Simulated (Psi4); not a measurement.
**CAM-B3LYP/cc-pVTZ run of HF (hydrogen fluoride)**

Aim: the energy change on altering one bond length of HF (hydrogen fluoride) at CAM-B3LYP/cc-pVTZ, from 2 runs. 

The calculation is run with Psi4 1.11.

1 further run of the same task is left out (set aside as unsound or not needed).

**Measured values to compare with.**

From NIST CCCBDB, for the gas: dipole moment 1.82 D.

The results are compared with them further down.

### 1 The structure to begin with

HF has 2 atoms, charge 0, and is taken as a singlet. SMILES: `F`. Geometry: relaxed at PBE0-D4/def2-TZVP.

Bond lengths: F1–H2 0.920 Å.

### 2 Energy and forces at CAM-B3LYP/cc-pVTZ

The input, job.py:

```python
import psi4

psi4.set_memory(1600000000)
psi4.set_num_threads(1)
psi4.core.set_output_file('psi4.out', False)

m = psi4.geometry("""
0 1
F     -0.390000     0.144600    -0.196400
H      0.390000    -0.144600     0.196400
symmetry c1
no_reorient
no_com
""")

options = {'basis': 'cc-pVTZ', 'puream': True, 'e_convergence': 1e-09, 'd_convergence': 1e-08, 'scf_type': 'pk', 'dft_radial_points': 99, 'dft_spherical_points': 590}
psi4.set_options(options)

result, w = psi4.gradient("cam-b3lyp", return_wfn=True)
print('gradient / Eh bohr^-1')
print(result.np.round(6))
print(f'energy = {w.energy():.10f} Eh')
for k, v in sorted(psi4.core.scalar_variables().items()):
    print(f'{k:45s} {v:18.10f}')
```

Command:

```
$ python job.py
```

psi4.out:

```text
[...]
  Running in c1 symmetry.
[...]
  Nuclear repulsion =    5.176952311050555
[...]
  Multiplicity = 1
[...]
  Nalpha       = 5
  Nbeta        = 5
[...]
    Number of basis functions: 44
[...]
   @RKS iter   1:  -100.40410573182349   -2.47320e-01   9.68754e-03 DIIS/ADIIS
[...]
   @RKS iter   8:  -100.45810063756973   -8.66862e-12   5.26791e-09 DIIS
[...]
    Orbital Energies [Eh]
    ---------------------
    Doubly Occupied:
       1A    -24.737044     2A     -1.272859     3A     -0.614031
       4A     -0.479468     5A     -0.479468
[...]
  @RKS Final Energy:  -100.45810063756973
   => Energetics <=
    Nuclear Repulsion Energy =              5.1769523110505551
    One-Electron Energy =                -150.5883748488639640
    Two-Electron Energy =                  52.9820172738699640
    DFT Exchange-Correlation Energy =      -8.0286953736262650
    Empirical Dispersion Energy =           0.0000000000000000
    VV10 Nonlocal Energy =                  0.0000000000000000
    Total Energy =                       -100.4581006375697285
[...]
 Multipole Moments:
 ------------------------------------------------------------------------------------
     Multipole            Electronic (a.u.)      Nuclear  (a.u.)        Total (a.u.)
 ------------------------------------------------------------------------------------
 L = 1.  Multiply by 2.5417464519 to convert [e a0] to [Debye]
 Dipole X            :          6.5129754           -5.8959455            0.6170298
 Dipole Y            :         -2.4148109            2.1860352           -0.2287757
 Dipole Z            :          3.2798676           -2.9691377            0.3107299
 Magnitude           :                                                    0.7277480
[...]
  -Total Gradient:
     Atom            X                  Y                   Z
    ------   -----------------  -----------------  -----------------
       1        0.001398363448    -0.000518470140     0.000704201490
       2       -0.001398428414     0.000518494227    -0.000704234206
[...]
```

Standard output:

```text
gradient / Eh bohr^-1
[[ 0.001398 -0.000518  0.000704]
 [-0.001398  0.000518 -0.000704]]
energy = -100.4581006376 Eh
CURRENT ENERGY                                   -100.4581006376
CURRENT REFERENCE ENERGY                         -100.4581006376
DD SOLVATION ENERGY                                 0.0000000000
DFT FUNCTIONAL TOTAL ENERGY                      -100.4581006376
DFT TOTAL ENERGY                                 -100.4581006376
DFT VV10 ENERGY                                     0.0000000000
DFT XC ENERGY                                      -8.0286953736
GRID ELECTRONS ALPHA                                5.0000000019
GRID ELECTRONS BETA                                 5.0000000019
GRID ELECTRONS TOTAL                               10.0000000037
NUCLEAR REPULSION ENERGY                            5.1769523111
ONE-ELECTRON ENERGY                              -150.5883748489
PCM POLARIZATION ENERGY                             0.0000000000
PE ENERGY                                           0.0000000000
SCF ITERATION ENERGY                             -100.4581006376
SCF ITERATIONS                                      8.0000000000
SCF TOTAL ENERGY                                 -100.4581006376
TWO-ELECTRON ENERGY                                52.9820172739
XC GRID RADIAL POINTS                              99.0000000000
XC GRID SPHERICAL POINTS                          590.0000000000
XC GRID TOTAL POINTS                           114115.0000000000
```

Run time: 4.5 s. Hardware: 1 thread of Intel Xeon 6975P-C (Granite Rapids), shared host; peak memory 0.38 GiB.

### 3 The distorted shape at the same level

The input, fh.json:

```json
{
 "schema_name": "qcschema_input",
 "schema_version": 1,
 "molecule": {
  "schema_name": "qcschema_molecule",
  "schema_version": 2,
  "symbols": ["F", "H"],
  "geometry": [-0.95816295, 0.35525717, -0.48252078, 0.73699319, -0.2732544, 0.37114221],
  "molecular_charge": 0,
  "molecular_multiplicity": 1,
  "fix_symmetry": "c1",
  "fix_com": true,
  "fix_orientation": true
 },
 "driver": "gradient",
 "model": {
  "method": "cam-b3lyp",
  "basis": "cc-pVTZ"
 },
 "keywords": {
  "puream": true,
  "e_convergence": 1e-09,
  "d_convergence": 1e-08,
  "scf_type": "pk",
  "dft_radial_points": 99,
  "dft_spherical_points": 590,
  "scf_properties": ["WIBERG_LOWDIN_INDICES", "DIPOLE", "MULLIKEN_CHARGES"]
 }
}
```

Command:

```
$ psi4 --qcschema fh.json -n 1 --memory 1600MB
```

stdout:

```text
[...]
  Running in c1 symmetry.
[...]
  Nuclear repulsion =    4.501507338399884
[...]
  Multiplicity = 1
[...]
  Nalpha       = 5
  Nbeta        = 5
[...]
    Number of basis functions: 44
[...]
   @RKS iter   1:  -100.38275006457519   -2.93134e-01   9.73316e-03 DIIS/ADIIS
[...]
   @RKS iter   9:  -100.44304786670520   -3.83693e-13   7.27040e-10 DIIS
[...]
    Orbital Energies [Eh]
    ---------------------
    Doubly Occupied:
       1A    -24.737730     2A     -1.235570     3A     -0.581532
       4A     -0.467341     5A     -0.467341
[...]
  @RKS Final Energy:  -100.44304786670520
   => Energetics <=
    Nuclear Repulsion Energy =              4.5015073383998843
    One-Electron Energy =                -149.4245372504449278
    Two-Electron Energy =                  52.4625478318582310
    DFT Exchange-Correlation Energy =      -7.9825657865183777
    Empirical Dispersion Energy =           0.0000000000000000
    VV10 Nonlocal Energy =                  0.0000000000000000
    Total Energy =                       -100.4430478667052000
[...]
 Multipole Moments:
 ------------------------------------------------------------------------------------
     Multipole            Electronic (a.u.)      Nuclear  (a.u.)        Total (a.u.)
 ------------------------------------------------------------------------------------
 L = 1.  Multiply by 2.5417464519 to convert [e a0] to [Debye]
 Dipole X            :          8.5757659           -7.8864734            0.6892925
 Dipole Y            :         -3.1796285            2.9240601           -0.2555684
 Dipole Z            :          4.3186653           -3.9715448            0.3471205
 Magnitude           :                                                    0.8129772
[...]
  Mulliken Charges: (a.u.)
   Center  Symbol    Alpha    Beta     Spin     Total
       1     F     4.68009  4.68009  0.00000 -0.36019
       2     H     0.31991  0.31991  0.00000  0.36019
   Total alpha =  5.00000, Total beta =  5.00000, Total charge =  0.00000
  Wiberg Bond Indices using Orthogonal Lowdin Orbitals:
[...]
  -Total Gradient:
     Atom            X                  Y                   Z
    ------   -----------------  -----------------  -----------------
       1       -0.084514190201     0.031335252911    -0.042560466615
       2        0.084514297089    -0.031335292542     0.042560520443
[...]
```

The result, in JSON:

```text
{
 "driver": "gradient",
 "model": {
  "method": "cam-b3lyp",
  "basis": "cc-pVTZ"
 },
 "success": true,
 "return_result": [-0.08451419020062739, 0.03133525291082581, -0.042560466615226736, 0.0845142970889021, -0.031335292541711676, 0.04256052044306159],
 "properties": {
  "calcinfo_nbasis": 44,
  "calcinfo_nmo": 44,
  "calcinfo_nalpha": 5,
  "calcinfo_nbeta": 5,
  "calcinfo_natom": 2,
  "nuclear_repulsion_energy": 4.501507338399884,
  "return_energy": -100.4430478667052,
  "return_gradient": [-0.08451419020062739, 0.03133525291082581, -0.042560466615226736, 0.0845142970889021, -0.031335292541711676, 0.04256052044306159],
  "scf_one_electron_energy": -149.42453725044493,
  "scf_two_electron_energy": 52.46254783185823,
  "scf_xc_energy": -7.982565786518378,
  "scf_dipole_moment": [0.6892924992897651, -0.25556838139868665, 0.34712052892560097],
  "scf_total_energy": -100.4430478667052,
  "scf_total_gradient": [-0.08451419020062739, 0.03133525291082581, -0.042560466615226736, 0.0845142970889021, -0.031335292541711676, 0.04256052044306159],
  "scf_iterations": 9
 }
}
```

Run time: 4.2 s. Hardware: 1 thread of Intel Xeon 6975P-C (Granite Rapids), shared host; peak memory 0.38 GiB.

### 4 Outcome

At CAM-B3LYP/cc-pVTZ:

```
                                                         quantity          value
                                        first shape: total energy  -100.45810 Eh
                                       first shape: dipole moment         1.85 D
                                         first shape: HOMO energy      -13.05 eV
                                         first shape: LUMO energy        1.81 eV
                                       first shape: HOMO–LUMO gap       14.85 eV
                            first shape: largest force on an atom     0.085 eV/Å
                                    distorted shape: total energy  -100.44305 Eh
                                   distorted shape: dipole moment         2.07 D
                                     distorted shape: HOMO energy      -12.72 eV
                                     distorted shape: LUMO energy        0.87 eV
                                   distorted shape: HOMO–LUMO gap       13.59 eV
                        distorted shape: largest force on an atom     5.126 eV/Å
energy change with the F1–H2 bond stretched from 0.920 to 1.058 Å       0.410 eV
```

In words: With the F1–H2 bond stretched from 0.920 to 1.058 Å the energy rises by 0.41 eV (9.4 kcal/mol). The first shape isn't relaxed at this level, so the change isn't measured from a minimum. The measured dipole moment is 1.82 D (NIST CCCBDB); the computed value is 0.03 D (1.6 %) too high.
